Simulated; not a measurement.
# The phosphorus atom (quartet): density functionals in def2-SVPD

What do functionals of several rungs give for the phosphorus atom (quartet)?

Computed with an electronic-structure code, Gaussian basis. Level: def2-SVPD, all electrons in the functionals, frozen cores in the correlation of double hybrids and RPA.

To be run: SPW92, PBE, BLYP, revPBE, r2SCAN, B97M-V, PBE0, B3LYP, r2SCANh, r2SCAN0, BHLYP, CAM-B3LYP, wB97X-V, wB97M-V, HSE06, B2PLYP, PBE-QIDH, RPA-PBE.

### Step 1. The atom

A free atom, in its lowest state of this spin that the program finds.

1 atom, charge 0, spin multiplicity 4.

No dispersion term is added; B97M-V, wB97X-V, wB97M-V hold VV10 nonlocal correlation. B3LYP takes the VWN-RPA correlation. HSE06 is the plane-wave form.

### Step 2. SPW92 (unrestricted)

in.yaml reads:

```yaml
crystal:
  periodic: [false, false, false]
  atoms:
    - {symbol: P, position_ang: [0.000000, 0.000000, 0.000000]}
basis:
  gaussian: {orbitals: def2-SVPD}
magnetization: {spin_polarized: true, initial_magnetization: 3}
hamiltonian: {xc: {name: SPW92}}
```

Started as:

```bash
$ dft run in.yaml --threads 1 --pin off --events-out ev --progress --plain --max-ram 2393MiB
```

The program printed:

```text
Functional definition: SPW92
  name "SPW92"
  cite "Dirac, Proc. Camb. Phil. Soc. 26, 376 (1930) doi:10.1017/S0305004100016108"
  cite "Slater, Phys. Rev. 81, 385 (1951) doi:10.1103/PhysRev.81.385"
  cite "Perdew & Wang, Phys. Rev. B 45, 13244 (1992) doi:10.1103/PhysRevB.45.13244"
  exchange = slater_x
  correlation = pw_c
179 factors; their error is unknown
mean field evaluation 1: about -9248.2420 eV, gradient 2.6e0 eV
mean field evaluation 2: about -9248.2811 eV, gradient 1.6e0 eV
mean field evaluation 4: about -9248.2976 eV, gradient 4.7e-2 eV
mean field evaluation 8: about -9248.2911 eV, gradient 2.1e-5 eV
mean field -9248.29106318 eV, -339.8684278549 hartree, gradient 2.1e-5 eV, S^2 3.750681; 0 other end points of the search recorded, 0 dependent functions left out
reference -9248.29108258 eV, -339.8684285679 hartree; 9, 6 occupied and 15, 18 virtual orbitals, 179 factors
Total energy: -9248.29108258 eV, -339.8684285679 hartree
```

Wall time 0.15 s (1 thread of Arm Neoverse V2, shared host).

From the report: ⟨S²⟩ of the determinant 3.751 (pure quartet: 3.75).

### Step 3. PBE (unrestricted)

in.yaml: that of step 2 with these lines changed.

```diff
@@ -7,2 +7,3 @@
 magnetization: {spin_polarized: true, initial_magnetization: 3}
-hamiltonian: {xc: {name: SPW92}}
+hamiltonian: {xc: {name: PBE}}
+output: {orbitals: {seedname: orbitals}}
```

Same command.

The program printed:

```text
Functional definition: PBE
  name "PBE"
  cite "Perdew, Burke & Ernzerhof, Phys. Rev. Lett. 77, 3865 (1996) doi:10.1103/PhysRevLett.77.3865"
  parent pbe
  parameter kappa = 0.804
  parameter beta = 0.06672455060314922
  exchange = pbe_x(kappa = kappa, mu = beta*pi^2/3)
  correlation = pbe_c(beta = beta)
179 factors; their error is unknown
mean field evaluation 1: about -9278.7370 eV, gradient 2.5e0 eV
mean field evaluation 2: about -9278.7766 eV, gradient 1.4e0 eV
mean field evaluation 4: about -9278.7825 eV, gradient 3.9e-2 eV
mean field evaluation 8: about -9278.7825 eV, gradient 3.5e-5 eV
mean field -9278.78250557 eV, -340.9889676952 hartree, gradient 3.5e-5 eV, S^2 3.750441; 0 other end points of the search recorded, 0 dependent functions left out
reference -9278.78252525 eV, -340.9889684182 hartree; 9, 6 occupied and 15, 18 virtual orbitals, 179 factors
Total energy: -9278.78252525 eV, -340.9889684182 hartree
```

Run time: 0.24 s. Hardware: 1 thread of Arm Neoverse V2, shared host.

From the report: ⟨S²⟩ of the determinant 3.750 (pure quartet: 3.75).

### Step 4. BLYP (unrestricted)

in.yaml: that of step 3 with these lines changed.

```diff
@@ -7,3 +7,2 @@
 magnetization: {spin_polarized: true, initial_magnetization: 3}
-hamiltonian: {xc: {name: PBE}}
-output: {orbitals: {seedname: orbitals}}
+hamiltonian: {xc: {name: BLYP}}
```

The command is unchanged.

The program printed:

```text
Functional definition: BLYP
  name "BLYP"
  cite "Becke, Phys. Rev. A 38, 3098 (1988) doi:10.1103/PhysRevA.38.3098"
  cite "Lee, Yang & Parr, Phys. Rev. B 37, 785 (1988) doi:10.1103/PhysRevB.37.785"
  parameter beta = 0.0042
  parameter a = 0.04918
  parameter b = 0.132
  parameter c = 0.2533
  parameter d = 0.349
  exchange = b88_x(beta = beta)
  correlation = lyp_c(a = a, b = b, c = c, d = d)
179 factors; their error is unknown
mean field evaluation 1: about -9283.0705 eV, gradient 3.0e0 eV
mean field evaluation 2: about -9283.1195 eV, gradient 1.8e0 eV
mean field evaluation 4: about -9283.1407 eV, gradient 4.9e-2 eV
mean field evaluation 8: about -9283.1342 eV, gradient 1.4e-4 eV
mean field -9283.13420464 eV, -341.1488896860 hartree, gradient 7.5e-6 eV, S^2 3.750700; 0 other end points of the search recorded, 0 dependent functions left out
reference -9283.13440903 eV, -341.1488971973 hartree; 9, 6 occupied and 15, 18 virtual orbitals, 179 factors
Total energy: -9283.13440903 eV, -341.1488971973 hartree
```

It took 0.3 s on 1 thread of Arm Neoverse V2, shared host.

From the report: ⟨S²⟩ of the determinant 3.751 (pure quartet: 3.75).

### Step 5. revPBE (unrestricted)

in.yaml: that of step 4 with these lines changed.

```diff
@@ -7,2 +7,2 @@
 magnetization: {spin_polarized: true, initial_magnetization: 3}
-hamiltonian: {xc: {name: BLYP}}
+hamiltonian: {xc: {name: revPBE}}
```

Launched as before.

The program printed:

```text
Functional definition: revPBE
  name "revPBE"
  cite "Zhang & Yang, Phys. Rev. Lett. 80, 890 (1998) doi:10.1103/PhysRevLett.80.890"
  cite "Perdew, Burke & Ernzerhof, Phys. Rev. Lett. 77, 3865 (1996) doi:10.1103/PhysRevLett.77.3865"
  parameter kappa = 1.245
  parameter beta = 0.06672455060314922
  exchange = pbe_x(kappa = kappa, mu = beta*pi^2/3)
  correlation = pbe_c(beta = beta)
179 factors; their error is unknown
mean field evaluation 1: about -9281.4132 eV, gradient 2.4e0 eV
mean field evaluation 2: about -9281.4502 eV, gradient 1.3e0 eV
mean field evaluation 4: about -9281.4539 eV, gradient 3.7e-2 eV
mean field evaluation 8: about -9281.4540 eV, gradient 2.7e-5 eV
mean field -9281.45395376 eV, -341.0871416051 hartree, gradient 2.7e-5 eV, S^2 3.750572; 0 other end points of the search recorded, 0 dependent functions left out
reference -9281.45397815 eV, -341.0871425015 hartree; 9, 6 occupied and 15, 18 virtual orbitals, 179 factors
Total energy: -9281.45397815 eV, -341.0871425015 hartree
```

Wall time 0.21 s (1 thread of Arm Neoverse V2, shared host).

From the report: ⟨S²⟩ of the determinant 3.751 (pure quartet: 3.75).

### Step 6. r2SCAN (unrestricted)

in.yaml: that of step 5 with these lines changed.

```diff
@@ -7,2 +7,2 @@
 magnetization: {spin_polarized: true, initial_magnetization: 3}
-hamiltonian: {xc: {name: revPBE}}
+hamiltonian: {xc: {name: r2SCAN}}
```

Launched as before.

The program printed:

```text
Functional definition: r2SCAN
  name "r2SCAN"
  cite "Furness, Kaplan, Ning, Perdew & Sun, J. Phys. Chem. Lett. 11, 8208 (2020) doi:10.1021/acs.jpclett.0c02405"
  cite "Furness, Kaplan, Ning, Perdew & Sun, J. Phys. Chem. Lett. 11, 9248 (2020) doi:10.1021/acs.jpclett.0c03077"
  parent r2scan
  parameter k0 = 0.174
  parameter k1 = 0.065
  parameter a1 = 4.9479
  exchange = r2scan_x(k0 = k0, k1 = k1, a1 = a1)
  correlation = r2scan_c
179 factors; their error is unknown
mean field evaluation 1: about -9282.5030 eV, gradient 2.1e0 eV
mean field evaluation 2: about -9282.5369 eV, gradient 9.3e-1 eV
mean field evaluation 4: about -9282.5420 eV, gradient 1.3e-2 eV
mean field evaluation 8: about -9282.5348 eV, gradient 2.8e-4 eV
mean field -9282.53481148 eV, -341.1268623936 hartree, gradient 2.1e-5 eV, S^2 3.750409; 0 other end points of the search recorded, 0 dependent functions left out
reference -9282.53481746 eV, -341.1268626135 hartree; 9, 6 occupied and 15, 18 virtual orbitals, 179 factors
Total energy: -9282.53481746 eV, -341.1268626135 hartree
```

It took 0.75 s on 1 thread of Arm Neoverse V2, shared host.

From the report: ⟨S²⟩ of the determinant 3.750 (pure quartet: 3.75).

### Step 7. B97M-V (unrestricted)

in.yaml: that of step 6 with these lines changed.

```diff
@@ -7,2 +7,2 @@
 magnetization: {spin_polarized: true, initial_magnetization: 3}
-hamiltonian: {xc: {name: r2SCAN}}
+hamiltonian: {xc: {name: B97M-V}}
```

Same command.

The program printed:

```text
Functional definition: B97M-V
  name "B97M-V"
  cite "Mardirossian & Head-Gordon, J. Chem. Phys. 142, 074111 (2015) doi:10.1063/1.4907719"
  cite "Becke, J. Chem. Phys. 107, 8554 (1997) doi:10.1063/1.475007"
  cite "Vydrov & Van Voorhis, J. Chem. Phys. 133, 244103 (2010) doi:10.1063/1.3521275"
  # Of w^i u^j: cxij and so on, Table III.
  parameter cx00 = 1.000
  parameter cx01 = 1.308
  parameter cx02 = 1.901
  parameter cx10 = 0.416
  parameter cx11 = 3.070
  parameter css00 = 1.000
  parameter css02 = -1.855
  parameter css10 = -5.668
  parameter css32 = -20.497
  parameter css42 = -20.364
  parameter cos00 = 1.000
  parameter cos01 = 1.573
  parameter cos03 = -6.298
  parameter cos10 = 2.535
  parameter cos32 = -6.427
  parameter b = 6.0
  parameter c = 0.01
  gx(w, u) = cx00 + cx01*u + cx02*u^2 + (cx10 + cx11*u)*w
  gss(w, u) = css00 + css02*u^2 + css10*w + (css32*w^3 + css42*w^4)*u^2
  gos(w, u) = cos00 + cos01*u + cos03*u^3 + cos10*w + cos32*w^3*u^2
  exchange = spin_sum(e_x_unif_s*gx(b97_w, b97_u_x))
  correlation = spin_sum(e_c_pw_mod_same_spin*gss(b97_w, b97_u_same))
      + integral(e_c_pw_mod_opposite_spin*gos(b97_w_opposite, b97_u_opposite)) + vv10(b, c)
179 factors; their error is unknown
mean field evaluation 1: about -9280.5879 eV, gradient 2.5e0 eV
mean field evaluation 2: about -9280.6289 eV, gradient 1.2e0 eV
mean field evaluation 4: about -9280.6296 eV, gradient 2.9e-2 eV
mean field evaluation 8: about -9280.6296 eV, gradient 1.8e-6 eV
mean field -9280.62961414 eV, -341.0568476831 hartree, gradient 1.6e-6 eV, S^2 3.753116; 0 other end points of the search recorded, 0 dependent functions left out
reference -9280.62964357 eV, -341.0568487643 hartree; 9, 6 occupied and 15, 18 virtual orbitals, 179 factors
Total energy: -9280.62964357 eV, -341.0568487643 hartree
```

Run time: 0.75 s. Hardware: 1 thread of Arm Neoverse V2, shared host.

From the report: ⟨S²⟩ of the determinant 3.753 (pure quartet: 3.75).

### Step 8. PBE0 (unrestricted)

in.yaml: that of step 7 with these lines changed.

```diff
@@ -7,2 +7,3 @@
 magnetization: {spin_polarized: true, initial_magnetization: 3}
-hamiltonian: {xc: {name: B97M-V}}
+hamiltonian: {xc: {name: PBE0}}
+output: {orbitals: {seedname: orbitals}}
```

The command is unchanged.

The program printed:

```text
Functional definition: PBE0
  name "PBE0"
  cite "Adamo & Barone, J. Chem. Phys. 110, 6158 (1999) doi:10.1063/1.478522"
  cite "Perdew, Burke & Ernzerhof, Phys. Rev. Lett. 77, 3865 (1996) doi:10.1103/PhysRevLett.77.3865"
  parent pbe
  parameter a = 0.25
  parameter kappa = 0.804
  parameter beta = 0.06672455060314922
  exchange = (1 - a)*pbe_x(kappa = kappa, mu = beta*pi^2/3) + a*exact_x
  correlation = pbe_c(beta = beta)
132 factors; integrals over basis functions are off by at most 6.1e-5 eV
mean field evaluation 1: about -9279.6623 eV, gradient 1.9e0 eV
mean field evaluation 2: about -9279.6884 eV, gradient 6.4e-1 eV
mean field evaluation 4: about -9279.6917 eV, gradient 5.4e-2 eV
mean field evaluation 8: about -9279.6917 eV, gradient 6.0e-6 eV
mean field -9279.69170146 eV, -341.0223800278 hartree, gradient 6.3e-6 eV, S^2 3.750386; 0 other end points of the search recorded, 0 dependent functions left out
reference -9279.69171479 eV, -341.0223805177 hartree; 9, 6 occupied and 15, 18 virtual orbitals, 132 factors
Total energy: -9279.69171479 eV, -341.0223805177 hartree
```

It took 0.24 s on 1 thread of Arm Neoverse V2, shared host.

From the report: ⟨S²⟩ of the determinant 3.750 (pure quartet: 3.75).

### Step 9. B3LYP (unrestricted)

in.yaml: that of step 8 with these lines changed.

```diff
@@ -7,3 +7,2 @@
 magnetization: {spin_polarized: true, initial_magnetization: 3}
-hamiltonian: {xc: {name: PBE0}}
-output: {orbitals: {seedname: orbitals}}
+hamiltonian: {xc: {name: B3LYP}}
```

Same command.

The program printed:

```text
Functional definition: B3LYP
  name "B3LYP"
  cite "Stephens, Devlin, Chabalowski & Frisch, J. Phys. Chem. 98, 11623 (1994) doi:10.1021/j100096a001"
  cite "Becke, Phys. Rev. A 38, 3098 (1988) doi:10.1103/PhysRevA.38.3098"
  cite "Lee, Yang & Parr, Phys. Rev. B 37, 785 (1988) doi:10.1103/PhysRevB.37.785"
  cite "Vosko, Wilk & Nusair, Can. J. Phys. 58, 1200 (1980) doi:10.1139/p80-159"
  parameter a0 = 0.2
  parameter ax = 0.72
  parameter ac = 0.81
  exchange = (1 - a0 - ax)*slater_x + ax*b88_x + a0*exact_x
  correlation = (1 - ac)*vwn_rpa_c + ac*lyp_c
132 factors; integrals over basis functions are off by at most 6.1e-5 eV
mean field evaluation 1: about -9283.5863 eV, gradient 2.3e0 eV
mean field evaluation 2: about -9283.6199 eV, gradient 9.8e-1 eV
mean field evaluation 4: about -9283.6264 eV, gradient 4.0e-2 eV
mean field evaluation 8: about -9283.6265 eV, gradient 1.7e-5 eV
mean field -9283.62645088 eV, -341.1669794019 hartree, gradient 1.6e-5 eV, S^2 3.750677; 0 other end points of the search recorded, 0 dependent functions left out
reference -9283.62659575 eV, -341.1669847256 hartree; 9, 6 occupied and 15, 18 virtual orbitals, 132 factors
Total energy: -9283.62659575 eV, -341.1669847256 hartree
```

Run time: 0.27 s. Hardware: 1 thread of Arm Neoverse V2, shared host.

From the report: ⟨S²⟩ of the determinant 3.751 (pure quartet: 3.75).

### Step 10. r2SCANh (unrestricted)

in.yaml: that of step 9 with these lines changed.

```diff
@@ -7,2 +7,2 @@
 magnetization: {spin_polarized: true, initial_magnetization: 3}
-hamiltonian: {xc: {name: B3LYP}}
+hamiltonian: {xc: {name: r2SCANh}}
```

Launched as before.

The program printed:

```text
Functional definition: r2SCANh
  name "r2SCANh"
  cite "Bursch, Neugebauer, Ehlert & Grimme, J. Chem. Phys. 156, 134105 (2022) doi:10.1063/5.0086040"
  cite "Furness, Kaplan, Ning, Perdew & Sun, J. Phys. Chem. Lett. 11, 8208 (2020) doi:10.1021/acs.jpclett.0c02405"
  cite "Furness, Kaplan, Ning, Perdew & Sun, J. Phys. Chem. Lett. 11, 9248 (2020) doi:10.1021/acs.jpclett.0c03077"
  parent r2scan
  parameter a = 0.1
  parameter k0 = 0.174
  parameter k1 = 0.065
  parameter a1 = 4.9479
  exchange = (1 - a)*r2scan_x(k0 = k0, k1 = k1, a1 = a1) + a*exact_x
  correlation = r2scan_c
132 factors; integrals over basis functions are off by at most 6.1e-5 eV
mean field evaluation 1: about -9282.4934 eV, gradient 2.0e0 eV
mean field evaluation 2: about -9282.5244 eV, gradient 7.5e-1 eV
mean field evaluation 4: about -9282.5276 eV, gradient 1.3e-1 eV
mean field evaluation 8: about -9282.5277 eV, gradient 1.5e-4 eV
mean field -9282.52773864 eV, -341.1266024718 hartree, gradient 2.4e-5 eV, S^2 3.750415; 0 other end points of the search recorded, 0 dependent functions left out
reference -9282.52774412 eV, -341.1266026731 hartree; 9, 6 occupied and 15, 18 virtual orbitals, 132 factors
Total energy: -9282.52774412 eV, -341.1266026731 hartree
```

Wall time 0.72 s (1 thread of Arm Neoverse V2, shared host).

From the report: ⟨S²⟩ of the determinant 3.750 (pure quartet: 3.75).

### Step 11. r2SCAN0 (unrestricted)

in.yaml: that of step 10 with these lines changed.

```diff
@@ -7,2 +7,2 @@
 magnetization: {spin_polarized: true, initial_magnetization: 3}
-hamiltonian: {xc: {name: r2SCANh}}
+hamiltonian: {xc: {name: r2SCAN0}}
```

Launched as before.

The program printed:

```text
Functional definition: r2SCAN0
  name "r2SCAN0"
  cite "Bursch, Neugebauer, Ehlert & Grimme, J. Chem. Phys. 156, 134105 (2022) doi:10.1063/5.0086040"
  cite "Furness, Kaplan, Ning, Perdew & Sun, J. Phys. Chem. Lett. 11, 8208 (2020) doi:10.1021/acs.jpclett.0c02405"
  cite "Furness, Kaplan, Ning, Perdew & Sun, J. Phys. Chem. Lett. 11, 9248 (2020) doi:10.1021/acs.jpclett.0c03077"
  parent r2scan
  parameter a = 0.25
  parameter k0 = 0.174
  parameter k1 = 0.065
  parameter a1 = 4.9479
  exchange = (1 - a)*r2scan_x(k0 = k0, k1 = k1, a1 = a1) + a*exact_x
  correlation = r2scan_c
132 factors; integrals over basis functions are off by at most 6.1e-5 eV
mean field evaluation 1: about -9282.4862 eV, gradient 1.9e0 eV
mean field evaluation 2: about -9282.5157 eV, gradient 5.6e-1 eV
mean field evaluation 4: about -9282.5182 eV, gradient 1.3e-1 eV
mean field evaluation 8: about -9282.5184 eV, gradient 1.6e-4 eV
mean field -9282.51840181 eV, -341.1262593496 hartree, gradient 2.9e-5 eV, S^2 3.750425; 0 other end points of the search recorded, 0 dependent functions left out
reference -9282.51840654 eV, -341.1262595235 hartree; 9, 6 occupied and 15, 18 virtual orbitals, 132 factors
Total energy: -9282.51840654 eV, -341.1262595235 hartree
```

Wall time 0.69 s (1 thread of Arm Neoverse V2, shared host).

From the report: ⟨S²⟩ of the determinant 3.750 (pure quartet: 3.75).

### Step 12. BHLYP (unrestricted)

in.yaml: that of step 11 with these lines changed.

```diff
@@ -7,2 +7,2 @@
 magnetization: {spin_polarized: true, initial_magnetization: 3}
-hamiltonian: {xc: {name: r2SCAN0}}
+hamiltonian: {xc: {name: BHLYP}}
```

Launched as before.

The program printed:

```text
Functional definition: BHLYP
  name "BHLYP"
  cite "Becke, J. Chem. Phys. 98, 1372 (1993) doi:10.1063/1.464304"
  cite "Becke, Phys. Rev. A 38, 3098 (1988) doi:10.1103/PhysRevA.38.3098"
  cite "Lee, Yang & Parr, Phys. Rev. B 37, 785 (1988) doi:10.1103/PhysRevB.37.785"
  parameter a = 0.5
  exchange = (1 - a)*b88_x + a*exact_x
  correlation = lyp_c
132 factors; integrals over basis functions are off by at most 6.1e-5 eV
mean field evaluation 1: about -9283.2980 eV, gradient 1.9e0 eV
mean field evaluation 2: about -9283.3237 eV, gradient 4.2e-1 eV
mean field evaluation 4: about -9283.3275 eV, gradient 7.4e-2 eV
mean field evaluation 8: about -9283.3276 eV, gradient 5.3e-5 eV
mean field -9283.32759442 eV, -341.1559966293 hartree, gradient 2.6e-6 eV, S^2 3.750685; 0 other end points of the search recorded, 0 dependent functions left out
reference -9283.32768837 eV, -341.1560000820 hartree; 9, 6 occupied and 15, 18 virtual orbitals, 132 factors
Total energy: -9283.32768837 eV, -341.1560000820 hartree
```

Run time: 0.27 s. Hardware: 1 thread of Arm Neoverse V2, shared host.

From the report: ⟨S²⟩ of the determinant 3.751 (pure quartet: 3.75).

### Step 13. CAM-B3LYP (unrestricted)

in.yaml: that of step 12 with these lines changed.

```diff
@@ -7,2 +7,2 @@
 magnetization: {spin_polarized: true, initial_magnetization: 3}
-hamiltonian: {xc: {name: BHLYP}}
+hamiltonian: {xc: {name: CAM-B3LYP}}
```

Launched as before.

The program printed:

```text
Functional definition: CAM-B3LYP
  name "CAM-B3LYP"
  cite "Yanai, Tew & Handy, Chem. Phys. Lett. 393, 51 (2004) doi:10.1016/j.cplett.2004.06.011"
  cite "Iikura, Tsuneda, Yanai & Hirao, J. Chem. Phys. 115, 3540 (2001) doi:10.1063/1.1383587"
  cite "Becke, Phys. Rev. A 38, 3098 (1988) doi:10.1103/PhysRevA.38.3098"
  cite "Lee, Yang & Parr, Phys. Rev. B 37, 785 (1988) doi:10.1103/PhysRevB.37.785"
  cite "Vosko, Wilk & Nusair, Can. J. Phys. 58, 1200 (1980) doi:10.1139/p80-159"
  parameter alpha = 0.19
  parameter beta = 0.46
  parameter omega = 0.33/bohr
  parameter ac = 0.81
  # Exact exchange under (alpha + beta erf(omega r))/r, Becke's under what is left of 1/r.
  exchange = (1 - alpha - beta)*b88_x + beta*b88_x_sr(omega) + alpha*exact_x + beta*exact_x_lr(omega)
  correlation = (1 - ac)*vwn5_c + ac*lyp_c
132 factors; integrals over basis functions are off by at most 6.1e-5 eV
61 factors; integrals over basis functions are off by at most 7.4e-5 eV
mean field evaluation 1: about -9283.3280 eV, gradient 1.6e0 eV
mean field evaluation 2: about -9283.3456 eV, gradient 3.9e-1 eV
mean field evaluation 4: about -9283.3475 eV, gradient 6.8e-2 eV
mean field evaluation 8: about -9283.3476 eV, gradient 4.9e-5 eV
mean field -9283.34757450 eV, -341.1567308840 hartree, gradient 5.0e-5 eV, S^2 3.750380; 0 other end points of the search recorded, 0 dependent functions left out
reference -9283.34764745 eV, -341.1567335649 hartree; 9, 6 occupied and 15, 18 virtual orbitals, 132 factors
Total energy: -9283.34764745 eV, -341.1567335649 hartree
```

Run time: 0.3 s. Hardware: 1 thread of Arm Neoverse V2, shared host.

From the report: ⟨S²⟩ of the determinant 3.750 (pure quartet: 3.75).

### Step 14. wB97X-V (unrestricted)

in.yaml: that of step 13 with these lines changed.

```diff
@@ -7,2 +7,2 @@
 magnetization: {spin_polarized: true, initial_magnetization: 3}
-hamiltonian: {xc: {name: CAM-B3LYP}}
+hamiltonian: {xc: {name: wB97X-V}}
```

The command is unchanged.

The program printed:

```text
Functional definition: wB97X-V
  name "wB97X-V"
  cite "Mardirossian & Head-Gordon, Phys. Chem. Chem. Phys. 16, 9904 (2014) doi:10.1039/C3CP54374A"
  cite "Becke, J. Chem. Phys. 107, 8554 (1997) doi:10.1063/1.475007"
  cite "Vydrov & Van Voorhis, J. Chem. Phys. 133, 244103 (2010) doi:10.1063/1.3521275"
  parameter omega = 0.3/bohr
  parameter cx = 0.167
  parameter cx1 = 0.603
  parameter cx2 = 1.194
  parameter css0 = 0.556
  parameter css1 = -0.257
  parameter cos0 = 1.219
  parameter cos1 = -1.850
  parameter b = 6.0
  parameter c = 0.01
  exchange = spin_sum(e_x_unif_sr(omega)*poly(b97_u_x, 1 - cx, cx1, cx2)) + cx*exact_x_sr(omega) + exact_x_lr(omega)
  correlation = spin_sum(e_c_pw_same_spin*poly(b97_u_same, css0, css1))
      + integral(e_c_pw_opposite_spin*poly(b97_u_opposite, cos0, cos1)) + vv10(b, c)
132 factors; integrals over basis functions are off by at most 6.1e-5 eV
56 factors; integrals over basis functions are off by at most 2.3e-4 eV
mean field evaluation 1: about -9281.4786 eV, gradient 1.4e0 eV
mean field evaluation 2: about -9281.4959 eV, gradient 3.2e-1 eV
mean field evaluation 4: about -9281.4972 eV, gradient 5.3e-2 eV
mean field evaluation 8: about -9281.4973 eV, gradient 9.0e-5 eV
mean field -9281.49726597 eV, -341.0887332997 hartree, gradient 6.4e-6 eV, S^2 3.750335; 0 other end points of the search recorded, 0 dependent functions left out
reference -9281.49726527 eV, -341.0887332740 hartree; 9, 6 occupied and 15, 18 virtual orbitals, 132 factors
Total energy: -9281.49726527 eV, -341.0887332740 hartree
```

Wall time 0.81 s (1 thread of Arm Neoverse V2, shared host).

From the report: ⟨S²⟩ of the determinant 3.750 (pure quartet: 3.75).

[end of part 1 of 2]
